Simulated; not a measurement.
# Computed properties of GeRh

GeRh:
```cif
data_Ge4Rh4
_chemical_formula_sum 'Rh4 Ge4'
_space_group_name_H-M_alt 'P 1'
_space_group_IT_number 1
_cell_length_a 5.65942
_cell_length_b 3.25819
_cell_length_c 6.43516
_cell_angle_alpha 90.000
_cell_angle_beta 90.000
_cell_angle_gamma 90.000
loop_
_space_group_symop_operation_xyz
  'x, y, z'
loop_
_atom_site_label
_atom_site_type_symbol
_atom_site_fract_x
_atom_site_fract_y
_atom_site_fract_z
_atom_site_occupancy
Rh1 Rh 0.99471 0.75000 0.20199 1
Rh2 Rh 0.00529 0.25000 0.79801 1
Rh3 Rh 0.50529 0.25000 0.70199 1
Rh4 Rh 0.49471 0.75000 0.29801 1
Ge1 Ge 0.80813 0.75000 0.56318 1
Ge2 Ge 0.19187 0.25000 0.43682 1
Ge3 Ge 0.69187 0.25000 0.06318 1
Ge4 Ge 0.30813 0.75000 0.93682 1
```

Space group Pnma (No. 62); conventional cell a = 5.6594 Å, b = 3.2582 Å, c = 6.4352 Å, α = β = γ = 90.00°.

Method: the unnamed program at the PBEsol level (PAW). Structure relaxed to zero pressure with the same functional. Other levels are named where they apply.

**Cell and energy**

```yaml
volume_per_atom: 14.83 Å³
density: 9.83 g/cm³
Formation energy from the elements (no fitted shifts): -588 meV/atom
```

**Electronic structure**

```yaml
electronic_character: metallic (no gap)
Density of states at the Fermi level: 0.54 states/eV per atom (mean over ±0.08 eV)
Gap with spin–orbit coupling: none (metallic)
```

**Mechanics**

```yaml
Bulk modulus (Birch–Murnaghan fit): 1660 kbar
Pressure derivative B′: 5.1
```

**Phonons**

```yaml
highest_zone_centre_frequency: 261 cm⁻¹
zone_centre_stability: no imaginary mode at Γ
```

Measured values beside these (the calculation is for a static lattice, so differences also hold thermal and zero-point effects unless the basis says static lattice):

```tsv
quantity	measured	PBEsol	basis and source
ΔH_f (eV/atom)	-0.59	-0.59	room temperature; 298 K; as given in Amanda Wang, Ryan Kingsbury, Matthew McDermott et al., Scientific Reports (2021), doi:10.1038/s41598-021-94550-5
```

The workflow started from an entry of the Crystallography Open Database (COD). Its standing as an ambient phase is unchecked. The cell was relaxed with PBEsol under the symmetry of its start. No spin polarisation was allowed. As this level gives no gap, phonon frequencies hold no LO–TO term and depend on the k-mesh and smearing (Fermi–Dirac, 0.1 eV here). The references are the lowest solids computed at this level, not always the standard phases. Scalar-relativistic: spin–orbit coupling is off unless named, which matters more the heavier the elements.

Potentials: the later of the program's two PAW sets.
